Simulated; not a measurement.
# AlBH (quartet): wave-function methods side by side at distance B1–H3 = 1.455 Å, 6-31G, part 2 of 2

Gaussian basis; 6-31G, core rule «outside noble gas», up to 6 orbitals frozen.

## (11) CCSDTQ on UHF

File in.yaml:

```yaml
crystal:
  periodic: [false, false, false]
  atoms:
    - {symbol: B, position_ang: [0.000000, 0.000000, 0.161933]}
    - {symbol: Al, position_ang: [0.000000, 0.000000, -1.778867]}
    - {symbol: H, position_ang: [0.000000, 0.000000, 1.616933]}
basis:
  gaussian: {orbitals: 6-31G}
magnetization: {spin_polarized: true, initial_magnetization: 3}
correlation: {method: ccsdtq, electrons: outside_noble_gas}
```

The run is started by

```bash
$ dft run in.yaml --threads 1 --pin off --events-out ev --progress --plain --max-ram 2393MiB
```

The log of the run:

```text
Functional definition: HF
  name "HF"
  cite "Fock, Z. Phys. 61, 126 (1930) doi:10.1007/BF01340294"
  parent pbe
  exchange = exact_x
  correlation = 0
493 factors; integrals over basis functions are off by at most 1.7e-7 eV
mean field evaluation 1: about -7264.3534 eV, gradient 6.9e0 eV
mean field evaluation 2: about -7264.3579 eV, gradient 6.9e0 eV
mean field evaluation 4: about -7265.4162 eV, gradient 2.0e0 eV
mean field evaluation 8: about -7265.5979 eV, gradient 2.9e-1 eV
mean field evaluation 16: about -7265.1591 eV, gradient 3.3e0 eV
mean field evaluation 32: about -7263.2537 eV, gradient 1.5e0 eV
mean field evaluation 64: about -7263.2972 eV, gradient 2.9e-2 eV
mean field -7265.60337289 eV, -267.0059991509 hartree, gradient 2.2e-6 eV, S^2 3.763986; 3 other end points of the search recorded, 0 dependent functions left out
determinant -7265.60337289 eV, -267.0059991509 hartree, with singles and doubles -7268.03576214 eV, -267.0953878070 hartree
determinant -7263.29721149 eV, -266.9212492827 hartree, with singles and doubles -7265.09414737 eV, -266.9872854583 hartree
6 core orbitals not correlated: weight in the atoms' cores, before any rotation towards them, 1.000 or more for the frozen orbitals, at most 0.000 for the correlated occupied ones
reference -7265.60337289 eV, -267.0059991509 hartree; 5, 2 occupied and 13, 16 virtual orbitals, 493 factors
second order -1.82052458 eV of doubles, -0.00000000 eV of singles
cycle   1  -2.18125856 eV  change   -3.6e-1 eV  update   7.3e-2
cycle   2  -2.48964396 eV  change   -3.1e-1 eV  update   3.9e-2
cycle   3  -2.52293124 eV  change   -3.3e-2 eV  update   1.7e-2
cycle   4  -2.53901259 eV  change   -1.6e-2 eV  update   1.0e-2
cycle   5  -2.54817902 eV  change   -9.2e-3 eV  update   5.2e-3
cycle   6  -2.54783121 eV  change    3.5e-4 eV  update   2.7e-3
cycle   7  -2.54718534 eV  change    6.5e-4 eV  update   1.0e-3
cycle   8  -2.54746477 eV  change   -2.8e-4 eV  update   5.6e-4
cycle   9  -2.54765909 eV  change   -1.9e-4 eV  update   2.1e-4
cycle  10  -2.54752605 eV  change    1.3e-4 eV  update   1.0e-4
cycle  11  -2.54753019 eV  change   -4.1e-6 eV  update   5.5e-5
cycle  12  -2.54753862 eV  change   -8.4e-6 eV  update   2.7e-5
cycle  13  -2.54755239 eV  change   -1.4e-5 eV  update   1.2e-5
cycle  14  -2.54755948 eV  change   -7.1e-6 eV  update   5.2e-6
cycle  15  -2.54755887 eV  change    6.1e-7 eV  update   2.4e-6
cycle  16  -2.54755794 eV  change    9.2e-7 eV  update   1.1e-6
cycle  17  -2.54755728 eV  change    6.6e-7 eV  update   5.6e-7
Total energy: -7268.15093018 eV, -267.0996201543 hartree
```

It took 12 s on 1 thread of Arm Neoverse V1, shared host.

From the report: ⟨S²⟩ of the determinant 3.764 (pure quartet: 3.75); correlation -2.5476 eV; T1 0.029; largest double amplitude 0.11.

## (12) CASSCF and MRCISD+Q, 5 electrons in 5 orbitals

Edit in.yaml of step 11 so:

```diff
@@ -8,3 +8,3 @@
   gaussian: {orbitals: 6-31G}
-magnetization: {spin_polarized: true, initial_magnetization: 3}
-correlation: {method: ccsdtq, electrons: outside_noble_gas}
+magnetization: {spin_polarized: false, initial_magnetization: 3}
+correlation: {method: fic_mrcisd_q, electrons: outside_noble_gas, active_space: {window: {electrons: 5, orbitals: 5}}}
```

The command is unchanged.

The log of the run:

```text
Functional definition: HF
  name "HF"
  cite "Fock, Z. Phys. 61, 126 (1930) doi:10.1007/BF01340294"
  parent pbe
  exchange = exact_x
  correlation = 0
296 factors; integrals over basis functions are off by at most 2.9e-4 eV
mean field evaluation 1: about -7264.5021 eV, gradient 6.9e0 eV
mean field evaluation 2: about -7264.5052 eV, gradient 6.9e0 eV
mean field evaluation 4: about -7265.4765 eV, gradient 1.1e0 eV
mean field evaluation 8: about -7265.5355 eV, gradient 2.6e-1 eV
mean field evaluation 16: about -7265.3690 eV, gradient 1.2e0 eV
mean field -7265.53911947 eV, -267.0036378813 hartree, gradient 1.5e-6 eV, S^2 3.750000; 2 other end points of the search recorded, 0 dependent functions left out
reference -7265.53911947 eV, -267.0036378813 hartree; 11, 8 occupied and 13, 16 virtual orbitals, 296 factors
state -7266.12318781 eV, -267.0251019969 hartree
contracted CI cycle   1: correlation 0.00000000 eV, 0.0000000000 hartree, residual 7.67e0 eV
contracted CI cycle   2: correlation -1.69638141 eV, -0.0623408669 hartree, residual 1.95e0 eV
contracted CI cycle   3: correlation -1.82815055 eV, -0.0671832935 hartree, residual 7.03e-1 eV
contracted CI cycle   4: correlation -1.84751446 eV, -0.0678949040 hartree, residual 2.84e-1 eV
contracted CI cycle   5: correlation -1.85112326 eV, -0.0680275250 hartree, residual 1.31e-1 eV
contracted CI cycle   6: correlation -1.85166578 eV, -0.0680474623 hartree, residual 5.49e-2 eV
contracted CI cycle   7: correlation -1.85173645 eV, -0.0680500593 hartree, residual 2.19e-2 eV
contracted CI cycle   8: correlation -1.85174890 eV, -0.0680505169 hartree, residual 7.17e-3 eV
contracted CI cycle   9: correlation -1.85175042 eV, -0.0680505727 hartree, residual 2.34e-3 eV
contracted CI cycle  10: correlation -1.85175058 eV, -0.0680505787 hartree, residual 9.92e-4 eV
state -7266.12318781 eV, -267.0251019969 hartree; corrected -7268.12637946 eV, -267.0987179320 hartree
state -7265.81972419 eV, -267.0139499145 hartree
contracted CI cycle   1: correlation 0.00000000 eV, 0.0000000000 hartree, residual 8.50e0 eV
contracted CI cycle   2: correlation -1.93756502 eV, -0.0712042010 hartree, residual 2.27e0 eV
contracted CI cycle   3: correlation -2.10139734 eV, -0.0772249277 hartree, residual 7.09e-1 eV
contracted CI cycle   4: correlation -2.11760964 eV, -0.0778207188 hartree, residual 2.15e-1 eV
contracted CI cycle   5: correlation -2.11923670 eV, -0.0778805123 hartree, residual 8.73e-2 eV
contracted CI cycle   6: correlation -2.11950675 eV, -0.0778904366 hartree, residual 3.83e-2 eV
contracted CI cycle   7: correlation -2.11955973 eV, -0.0778923832 hartree, residual 1.57e-2 eV
contracted CI cycle   8: correlation -2.11956807 eV, -0.0778926899 hartree, residual 5.26e-3 eV
contracted CI cycle   9: correlation -2.11956899 eV, -0.0778927237 hartree, residual 1.73e-3 eV
contracted CI cycle  10: correlation -2.11956909 eV, -0.0778927274 hartree, residual 5.87e-4 eV
state -7265.81972419 eV, -267.0139499145 hartree; corrected -7268.11311745 eV, -267.0982305624 hartree
state -7266.12318781 eV, -267.0251019969 hartree; corrected -7268.12637946 eV, -267.0987179320 hartree
Total energy: -7268.12637946 eV, -267.0987179320 hartree
```

Wall time 1.2 s (1 thread of Arm Neoverse V1, shared host).

From the report: 11 determinants; active occupations 1.96, 1.00, 1.00, 1.00, 0.04.

## (13) CASSCF and NEVPT2, 5 electrons in 5 orbitals

Edit in.yaml of step 12 so:

```diff
@@ -9,2 +9,2 @@
 magnetization: {spin_polarized: false, initial_magnetization: 3}
-correlation: {method: fic_mrcisd_q, electrons: outside_noble_gas, active_space: {window: {electrons: 5, orbitals: 5}}}
+correlation: {method: sc_nevpt2, electrons: outside_noble_gas, active_space: {window: {electrons: 5, orbitals: 5}}}
```

Launched as before.

The log of the run:

```text
Functional definition: HF
  name "HF"
  cite "Fock, Z. Phys. 61, 126 (1930) doi:10.1007/BF01340294"
  parent pbe
  exchange = exact_x
  correlation = 0
296 factors; integrals over basis functions are off by at most 2.9e-4 eV
mean field evaluation 1: about -7264.5021 eV, gradient 6.9e0 eV
mean field evaluation 2: about -7264.5052 eV, gradient 6.9e0 eV
mean field evaluation 4: about -7265.4765 eV, gradient 1.1e0 eV
mean field evaluation 8: about -7265.5355 eV, gradient 2.6e-1 eV
mean field evaluation 16: about -7265.3690 eV, gradient 1.2e0 eV
mean field -7265.53911947 eV, -267.0036378813 hartree, gradient 1.5e-6 eV, S^2 3.750000; 2 other end points of the search recorded, 0 dependent functions left out
reference -7265.53911947 eV, -267.0036378813 hartree; 11, 8 occupied and 13, 16 virtual orbitals, 296 factors
state -7266.12318781 eV, -267.0251019969 hartree
state -7266.12318781 eV, -267.0251019969 hartree; corrected -7267.48580088 eV, -267.0751771035 hartree
state -7265.81972419 eV, -267.0139499145 hartree
state -7265.81972419 eV, -267.0139499145 hartree; corrected -7267.43207314 eV, -267.0732026454 hartree
state -7266.12318781 eV, -267.0251019969 hartree; corrected -7267.48580088 eV, -267.0751771035 hartree
Total energy: -7267.48580088 eV, -267.0751771035 hartree
```

It took 0.54 s on 1 thread of Arm Neoverse V1, shared host.

From the report: 11 determinants; active occupations 1.96, 1.00, 1.00, 1.00, 0.04.

## (14) CASSCF and MRCISD+Q, 7 electrons in 9 orbitals

Edit in.yaml of step 13 so:

```diff
@@ -9,2 +9,2 @@
 magnetization: {spin_polarized: false, initial_magnetization: 3}
-correlation: {method: sc_nevpt2, electrons: outside_noble_gas, active_space: {window: {electrons: 5, orbitals: 5}}}
+correlation: {method: fic_mrcisd_q, electrons: outside_noble_gas, active_space: {window: {electrons: 7, orbitals: 9}, shells: [{species: Al, l: s, shell: 3}, {species: Al, l: p, shell: 3}, {species: B, l: s, shell: 2}, {species: B, l: p, shell: 2}, {species: H, l: s, shell: 1}]}}
```

Launched as before.

The log of the run:

```text
Functional definition: HF
  name "HF"
  cite "Fock, Z. Phys. 61, 126 (1930) doi:10.1007/BF01340294"
  parent pbe
  exchange = exact_x
  correlation = 0
493 factors; integrals over basis functions are off by at most 1.7e-7 eV
mean field evaluation 1: about -7264.5019 eV, gradient 6.9e0 eV
mean field evaluation 2: about -7264.5051 eV, gradient 6.9e0 eV
mean field evaluation 4: about -7265.4766 eV, gradient 1.1e0 eV
mean field evaluation 8: about -7265.5356 eV, gradient 2.6e-1 eV
mean field evaluation 16: about -7265.3687 eV, gradient 1.2e0 eV
mean field -7265.53918401 eV, -267.0036402530 hartree, gradient 1.6e-6 eV, S^2 3.750000; 2 other end points of the search recorded, 0 dependent functions left out
reference -7265.53918401 eV, -267.0036402530 hartree; 11, 8 occupied and 13, 16 virtual orbitals, 493 factors
state -7267.60488076 eV, -267.0795532083 hartree
contracted CI cycle   1: correlation 0.00000000 eV, 0.0000000000 hartree, residual 4.47e0 eV
contracted CI cycle   2: correlation -0.50717176 eV, -0.0186382185 hartree, residual 9.89e-1 eV
contracted CI cycle   3: correlation -0.52926868 eV, -0.0194502654 hartree, residual 2.10e-1 eV
contracted CI cycle   4: correlation -0.53029096 eV, -0.0194878332 hartree, residual 4.85e-2 eV
contracted CI cycle   5: correlation -0.53034463 eV, -0.0194898058 hartree, residual 1.21e-2 eV
contracted CI cycle   6: correlation -0.53034791 eV, -0.0194899261 hartree, residual 3.16e-3 eV
contracted CI cycle   7: correlation -0.53034813 eV, -0.0194899341 hartree, residual 8.50e-4 eV
state -7267.60488076 eV, -267.0795532083 hartree; corrected -7268.14408539 eV, -267.0993686130 hartree
Total energy: -7268.14408539 eV, -267.0993686130 hartree
Checks for a lower state left out: starts, orbital_swaps
```

It took 3.6 s on 1 thread of Arm Neoverse V1, shared host; peak memory 0.31 GiB.

From the report: 1,184 determinants; active occupations 1.95, 1.94, 1.01, 0.98, 0.98, 0.05, 0.04, 0.04, 0.02.

## (15) CASSCF and NEVPT2, 7 electrons in 9 orbitals

File in.yaml:

```yaml
crystal:
  periodic: [false, false, false]
  atoms:
    - {symbol: B, position_ang: [0.000000, 0.000000, 0.161933]}
    - {symbol: Al, position_ang: [0.000000, 0.000000, -1.778867]}
    - {symbol: H, position_ang: [0.000000, 0.000000, 1.616933]}
basis:
  gaussian: {orbitals: 6-31G}
magnetization: {spin_polarized: false, initial_magnetization: 3}
correlation: {method: sc_nevpt2, electrons: outside_noble_gas, active_space: {window: {electrons: 7, orbitals: 9}, shells: [{species: Al, l: s, shell: 3}, {species: Al, l: p, shell: 3}, {species: B, l: s, shell: 2}, {species: B, l: p, shell: 2}, {species: H, l: s, shell: 1}]}}
```

Launched as before.

The log of the run:

```text
Functional definition: HF
  name "HF"
  cite "Fock, Z. Phys. 61, 126 (1930) doi:10.1007/BF01340294"
  parent pbe
  exchange = exact_x
  correlation = 0
493 factors; integrals over basis functions are off by at most 1.7e-7 eV
mean field evaluation 1: about -7264.5019 eV, gradient 6.9e0 eV
mean field evaluation 2: about -7264.5051 eV, gradient 6.9e0 eV
mean field evaluation 4: about -7265.4766 eV, gradient 1.1e0 eV
mean field evaluation 8: about -7265.5356 eV, gradient 2.6e-1 eV
mean field evaluation 16: about -7265.3687 eV, gradient 1.2e0 eV
mean field -7265.53918401 eV, -267.0036402530 hartree, gradient 1.6e-6 eV, S^2 3.750000; 2 other end points of the search recorded, 0 dependent functions left out
reference -7265.53918401 eV, -267.0036402530 hartree; 11, 8 occupied and 13, 16 virtual orbitals, 493 factors
state -7267.60488076 eV, -267.0795532083 hartree
state -7267.60488076 eV, -267.0795532083 hartree; corrected -7267.99032571 eV, -267.0937180491 hartree
Total energy: -7267.99032571 eV, -267.0937180491 hartree
Checks for a lower state left out: starts, orbital_swaps
```

Run time: 2.3 s. Hardware: 1 thread of Arm Neoverse V1, shared host.

From the report: 1,184 determinants; active occupations 1.95, 1.94, 1.01, 0.98, 0.98, 0.05, 0.04, 0.04, 0.02.

## (16) Full CI

File in.yaml:

```yaml
crystal:
  periodic: [false, false, false]
  atoms:
    - {symbol: B, position_ang: [0.000000, 0.000000, 0.161933]}
    - {symbol: Al, position_ang: [0.000000, 0.000000, -1.778867]}
    - {symbol: H, position_ang: [0.000000, 0.000000, 1.616933]}
basis:
  gaussian: {orbitals: 6-31G}
magnetization: {spin_polarized: false, initial_magnetization: 3}
correlation: {method: fci, electrons: outside_noble_gas}
```

Launched as before.

The log of the run:

```text
Functional definition: HF
  name "HF"
  cite "Fock, Z. Phys. 61, 126 (1930) doi:10.1007/BF01340294"
  parent pbe
  exchange = exact_x
  correlation = 0
493 factors; integrals over basis functions are off by at most 1.7e-7 eV
mean field evaluation 1: about -7264.5019 eV, gradient 6.9e0 eV
mean field evaluation 2: about -7264.5051 eV, gradient 6.9e0 eV
mean field evaluation 4: about -7265.4766 eV, gradient 1.1e0 eV
mean field evaluation 8: about -7265.5356 eV, gradient 2.6e-1 eV
mean field evaluation 16: about -7265.3687 eV, gradient 1.2e0 eV
mean field -7265.53918401 eV, -267.0036402530 hartree, gradient 1.6e-6 eV, S^2 3.750000; 2 other end points of the search recorded, 0 dependent functions left out
mean field evaluation 32: about -7265.6033 eV, gradient 2.6e-2 eV
6 core orbitals not correlated: weight in the atoms' cores, before any rotation towards them, 1.000 or more for the frozen orbitals, at most 0.000 for the correlated occupied ones
reference -7265.53918401 eV, -267.0036402530 hartree; 5, 2 occupied and 13, 16 virtual orbitals, 493 factors
state -7268.15121672 eV, -267.0996306848 hartree
Total energy: -7268.15121672 eV, -267.0996306848 hartree
```

Run time: 3.9 s. Hardware: 1 thread of Arm Neoverse V1, shared host.

From the report: 331,072 determinants, symmetry A2.

## (17) How many determinants matter

Natural occupations of the FCI state about the gap (report; correlated orbitals 1 to 10): 1.946, 1.932, 1.002, 0.970, 0.970, 0.049, 0.044, 0.044, 0.022, 0.006. The count of effectively unpaired electrons, Σ n²(2 − n)², is 3.05; a single determinant of this spin has 3.

## (18) The ladder

The yardstick is full CI for this spin, exact in this basis with these frozen cores. Rows without a time come out of other runs: HF, MP2 and CCSD of CCSD(T), CCSDT of CCSDT(Q), CASSCF and MRCISD of the multireference runs.

Differences are taken before rounding.

| method | energy from the lowest RHF (meV) | from FCI (meV) | time |
| --- | --- | --- | --- |
| RHF | 0.0 | +2612.1 |  |
| UHF | -64.2 | +2547.9 |  |
| RMP2 | -1859.5 | +752.5 |  |
| UMP2 | -1884.7 | +727.4 |  |
| CISD | -2412.2 | +199.9 | 0.69 s |
| RCCSD | -2493.6 | +118.5 |  |
| UCCSD | -2496.2 | +115.9 |  |
| RCCSD(T) | -2575.6 | +36.5 | 0.48 s |
| UCCSD(T) | -2576.6 | +35.5 | 0.45 s |
| BCCD(T) | -2574.3 | +37.8 | 0.57 s |
| RCCSDT | -2602.2 | +9.9 |  |
| UCCSDT | -2602.8 | +9.3 |  |
| CISDTQ | -2607.9 | +4.2 | 5.5 s |
| RCCSDT(Q) | -2609.7 | +2.4 | 2.2 s |
| UCCSDT(Q) | -2610.3 | +1.8 | 2 s |
| RCCSDTQ | -2611.5 | +0.6 | 13 s |
| UCCSDTQ | -2611.8 | +0.3 | 12 s |
| CASSCF pair | -584.1 | +2028.0 |  |
| NEVPT2 pair | -1946.7 | +665.4 | 0.54 s |
| MRCISD pair | -2435.8 | +176.3 |  |
| MRCISD+Q pair | -2587.3 | +24.8 | 1.2 s |
| CASSCF valence | -2065.8 | +546.3 |  |
| NEVPT2 valence | -2451.2 | +160.9 | 2.3 s |
| MRCISD valence | -2596.1 | +16.0 |  |
| MRCISD+Q valence | -2605.0 | +7.1 | 3.6 s |
| FCI | -2612.1 | 0 | 3.9 s |

Among the levels timed on like hardware and quicker than the yardstick, those that no quicker one beats, quickest first: UCCSD(T) (0.45 s, +35.5 meV); MRCISD+Q pair (1.2 s, +24.8 meV); UCCSDT(Q) (2 s, +1.8 meV).

## (19) Summary of results

The summary covers parts 1 to 2.

| quantity | value |
| --- | --- |
| FCI below the RHF energy | -2.6121 eV |
| RMP2 from FCI | +752.5 meV |
| UMP2 from FCI | +727.4 meV |
| RCCSD from FCI | +118.5 meV |
| RCCSD(T) from FCI | +36.5 meV |
| UCCSD(T) from FCI | +35.5 meV |
| RCCSDT(Q) from FCI | +2.4 meV |
| UCCSDT(Q) from FCI | +1.8 meV |
| NEVPT2 pair from FCI | +665.4 meV |
| MRCISD+Q pair from FCI | +24.8 meV |
| NEVPT2 valence from FCI | +160.9 meV |
| levels within 1 kcal/mol (43 meV) | RCCSD(T), UCCSD(T), BCCD(T), RCCSDT, UCCSDT, CISDTQ, RCCSDT(Q), UCCSDT(Q), RCCSDTQ, UCCSDTQ, MRCISD+Q pair, MRCISD valence, MRCISD+Q valence |
| T1 diagnostic | 0.036 |
| effectively unpaired electrons | 3.05 |

RCCSD(T) misses by +36.5 meV, 1.4 % of the correlation energy. One determinant dominates. Of the multireference levels listed MRCISD+Q valence comes nearest in total energy (+7.1 meV), which doesn't show that its space is the better one. These misses are within one basis, not against nature; the frozen cores of restricted and unrestricted runs differ, which can shift their rows.

For cost: UCCSDT(Q) gets within 1.8 meV in 2 s, where FCI took 3.9 s; the quickest level in the cost chart, UCCSD(T), takes 0.45 s and misses by 35.5 meV.
